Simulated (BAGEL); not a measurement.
# C2H7N (SMILES CNC) at PBE0/cc-pVDZ (density fitting with qzvpp-jkfit)

Aim: the energy change on altering one bond length of C2H7N at PBE0/cc-pVDZ (density fitting with qzvpp-jkfit), from 2 runs. 

The calculation is run with BAGEL 1.2.2.

**The experiment to reproduce.**

NIST CCCBDB quotes, for the gas: dipole moment 1.03 D.

The runs below are set against these values where they give the same quantity.

## 1. The molecule

C2H7N: 10 atoms, total charge 0, spin state singlet. As SMILES, `CNC`. The coordinates come from a PBE0-D4/def2-TZVP relaxation.

Bond lengths: C1–N2 1.445 Å, N2–C3 1.445 Å, C1–H4 1.092 Å, C1–H5 1.094 Å, C1–H6 1.104 Å, N2–H7 1.011 Å, C3–H8 1.094 Å, C3–H9 1.092 Å, C3–H10 1.104 Å. Some angles: C1–N2–C3 112.8°, C1–N2–H7 109.8°, C3–N2–H7 109.8°, N2–C1–H4 110.0°, N2–C1–H5 109.4°, N2–C1–H6 114.0°, N2–C3–H8 109.4°, N2–C3–H9 110.0°, N2–C3–H10 114.0°, H4–C1–H5 107.5°.

## 2. The energy at PBE0/cc-pVDZ (density fitting with qzvpp-jkfit)

Contents of input.json:

```json
{ "bagel" : [

{
  "title" : "molecule",
  "basis" : "cc-pvdz.json",
  "df_basis" : "qzvpp-jkfit",
  "angstrom" : true,
  "geometry" : [
    { "atom" : "C", "xyz" : [      -0.856700,       0.407300,      -0.748800 ] },
    { "atom" : "N", "xyz" : [      -0.459900,      -0.174400,       0.512500 ] },
    { "atom" : "C", "xyz" : [       0.945800,      -0.503900,       0.558500 ] },
    { "atom" : "H", "xyz" : [      -1.910600,       0.690500,      -0.714000 ] },
    { "atom" : "H", "xyz" : [      -0.740700,      -0.334800,      -1.544500 ] },
    { "atom" : "H", "xyz" : [      -0.268400,       1.295100,      -1.038900 ] },
    { "atom" : "H", "xyz" : [      -0.689100,       0.456900,       1.268600 ] },
    { "atom" : "H", "xyz" : [       1.158300,      -1.294800,      -0.167100 ] },
    { "atom" : "H", "xyz" : [       1.207400,      -0.885700,       1.547500 ] },
    { "atom" : "H", "xyz" : [       1.613700,       0.343700,       0.326200 ] }
  ]
},

{
  "title" : "ks",
  "xc_func" : "pbe0"
},

{
  "title" : "print",
  "file" : "orbitals.molden",
  "orbitals" : true
}

]}
```

The basis set cc-pVDZ is read from a file made from the Basis Set Exchange's data (not shown).

Command:

```sh
BAGEL_NUM_THREADS=1 BAGEL input.json > input.out
```

Output:

```text
* using 1 threads per process

  ===============================================================
  ===============================================================

  *** Geometry ***

  { "atom" : "C", "xyz" : [     -1.618928,      0.769685,     -1.415027 ] },
  { "atom" : "N", "xyz" : [     -0.869085,     -0.329568,      0.968485 ] },
  { "atom" : "C", "xyz" : [      1.787303,     -0.952233,      1.055412 ] },
  { "atom" : "H", "xyz" : [     -3.610511,      1.304856,     -1.349264 ] },
  { "atom" : "H", "xyz" : [     -1.399720,     -0.632680,     -2.918682 ] },
  { "atom" : "H", "xyz" : [     -0.507202,      2.447384,     -1.963236 ] },
  { "atom" : "H", "xyz" : [     -1.302210,      0.863416,      2.397307 ] },
  { "atom" : "H", "xyz" : [      2.188870,     -2.446817,     -0.315773 ] },
  { "atom" : "H", "xyz" : [      2.281655,     -1.673730,      2.924351 ] },
  { "atom" : "H", "xyz" : [      3.049451,      0.649499,      0.616429 ] },

  Number of auxiliary basis functions:      353

  Since a DF basis is specified, we compute 2- and 3-index integrals:
    o Being stored without compression. Storage requirement is 0.017 GB

  Number of basis functions:       77
  Number of electrons      :       26

    * METHOD: MOLECULE                             0.11

  *** Kohn-Sham DFT ***

    * Removing 18290 points whose weight is below 1.00e-10
    * Grid points: 130770

  === Nuclear Repulsion ===
    84.5200591769

       - DIIS with orbital gradients will be used.

  === KS iteration (pbe0 / cc-pvdz.json) ===
      0       -110.66783891          0.12021524           0.27
      1       -113.67321612          0.14550412           0.26
      2       -114.18193373          0.19500399           0.27
      3       -133.10098995          0.06214385           0.26
      4       -134.47140723          0.03596774           0.27
      5       -134.87867899          0.01841218           0.27
      6       -134.98216120          0.00623835           0.26
      7       -134.99969735          0.00059208           0.26
      8       -134.99984643          0.00013644           0.26
      9       -134.99985202          0.00004033           0.26
     10       -134.99985255          0.00001060           0.26
     11       -134.99985259          0.00000241           0.26
     12       -134.99985259          0.00000045           0.26
     13       -134.99985259          0.00000010           0.27
     14       -134.99985259          0.00000004           0.26
     15       -134.99985259          0.00000001           0.26
     16       -134.99985259          0.00000001           0.26
    * SCF iteration converged.

    * Permanent dipole moment:
           (   -0.119370,    -0.314366,    -0.054503) a.u.

    * METHOD: KS                                   5.15

    * METHOD: PRINT                                0.01

  ===============================================================
```

It took 5.7 s on 1 thread of Arm Neoverse V2, shared host; peak memory 0.44 GiB.

## 3. The distorted shape, same level

Contents of input.json:

```json
{ "bagel": [

{
  "title": "molecule",
  "basis": "cc-pvdz.json",
  "df_basis": "qzvpp-jkfit",
  "angstrom": true,
  "geometry": [
    { "atom": "C", "xyz": [      -1.190667,      -0.016522,      -0.632644 ] },
    { "atom": "N", "xyz": [      -0.793867,      -0.598222,       0.628656 ] },
    { "atom": "C", "xyz": [       0.611833,      -0.927722,       0.674656 ] },
    { "atom": "H", "xyz": [      -2.244567,       0.266678,      -0.597844 ] },
    { "atom": "H", "xyz": [      -1.074667,      -0.758622,      -1.428344 ] },
    { "atom": "H", "xyz": [      -0.602367,       0.871278,      -0.922744 ] },
    { "atom": "H", "xyz": [      -1.023067,       0.033078,       1.384756 ] },
    { "atom": "H", "xyz": [       0.824333,      -1.718622,      -0.050944 ] },
    { "atom": "H", "xyz": [       0.873433,      -1.309522,       1.663656 ] },
    { "atom": "H", "xyz": [       1.613700,       0.343700,       0.326200 ] }
  ]
},

{
  "title": "ks",
  "xc_func": "pbe0"
},

{
  "title": "print",
  "file": "orbitals.molden",
  "orbitals": true
}

]}
```

The basis set cc-pVDZ is read from a file made from the Basis Set Exchange's data (not shown).

Command:

```sh
BAGEL_NUM_THREADS=1 BAGEL input.json > input.out
```

Output:

```text
* using 1 threads per process

  ===============================================================
  ===============================================================

  *** Geometry ***

  { "atom" : "C", "xyz" : [     -2.250035,     -0.031222,     -1.195524 ] },
  { "atom" : "N", "xyz" : [     -1.500191,     -1.130476,      1.187988 ] },
  { "atom" : "C", "xyz" : [      1.156197,     -1.753141,      1.274915 ] },
  { "atom" : "H", "xyz" : [     -4.241617,      0.503948,     -1.129761 ] },
  { "atom" : "H", "xyz" : [     -2.030826,     -1.433588,     -2.699179 ] },
  { "atom" : "H", "xyz" : [     -1.138309,      1.646477,     -1.743733 ] },
  { "atom" : "H", "xyz" : [     -1.933316,      0.062508,      2.616810 ] },
  { "atom" : "H", "xyz" : [      1.557764,     -3.247725,     -0.096270 ] },
  { "atom" : "H", "xyz" : [      1.650549,     -2.474638,      3.143854 ] },
  { "atom" : "H", "xyz" : [      3.049451,      0.649499,      0.616429 ] },

  Number of auxiliary basis functions:      353

  Since a DF basis is specified, we compute 2- and 3-index integrals:
    o Being stored without compression. Storage requirement is 0.017 GB

  Number of basis functions:       77
  Number of electrons      :       26

    * METHOD: MOLECULE                             0.11

  *** Kohn-Sham DFT ***

    * Removing 17626 points whose weight is below 1.00e-10
    * Grid points: 131434

  === Nuclear Repulsion ===
    82.9581447094

       - DIIS with orbital gradients will be used.

  === KS iteration (pbe0 / cc-pvdz.json) ===
      0       -110.69820300          0.11916023           0.27
      1       -113.03751227          0.13908997           0.27
      2       -114.01890564          0.18970550           0.27
      3       -132.43537160          0.06645565           0.27
      4       -134.30224227          0.03843631           0.27
      5       -134.74534940          0.02141419           0.27
      6       -134.90675777          0.00799679           0.27
      7       -134.93294560          0.00255398           0.27
      8       -134.93529695          0.00090477           0.27
      9       -134.93563104          0.00008760           0.27
     10       -134.93563379          0.00003329           0.26
     11       -134.93563428          0.00000826           0.27
     12       -134.93563431          0.00000155           0.27
     13       -134.93563431          0.00000061           0.27
     14       -134.93563431          0.00000017           0.27
     15       -134.93563431          0.00000005           0.27
     16       -134.93563431          0.00000003           0.27
     17       -134.93563431          0.00000000           0.27
    * SCF iteration converged.

    * Permanent dipole moment:
           (    0.313492,    -0.057280,    -0.088206) a.u.

    * METHOD: KS                                   5.43

    * METHOD: PRINT                                0.01

  ===============================================================
```

Wall time 5.7 s (1 thread of Arm Neoverse V2, shared host); peak memory 0.44 GiB.

## 4. Outcome

Level: PBE0/cc-pVDZ (density fitting with qzvpp-jkfit).

| quantity | value |
| --- | --- |
| first shape: total energy | -134.99985 Eh |
| first shape: dipole moment | 0.87 D |
| first shape: HOMO energy | -6.11 eV |
| first shape: LUMO energy | 2.00 eV |
| first shape: HOMO–LUMO gap | 8.11 eV |
| distorted shape: total energy | -134.93563 Eh |
| distorted shape: dipole moment | 0.84 D |
| distorted shape: HOMO energy | -6.38 eV |
| distorted shape: LUMO energy | 0.53 eV |
| distorted shape: HOMO–LUMO gap | 6.91 eV |
| energy change with the C3–H10 bond stretched from 1.104 to 1.656 Å | 1.747 eV |

In words: With the C3–H10 bond stretched from 1.104 to 1.656 Å the energy rises by 1.75 eV (40 kcal/mol). The first shape isn't relaxed at this level, so the change isn't measured from a minimum. Experiment gives 1.03 D for the dipole moment (NIST CCCBDB), so the computed value is 0.16 D (16 %) too low.
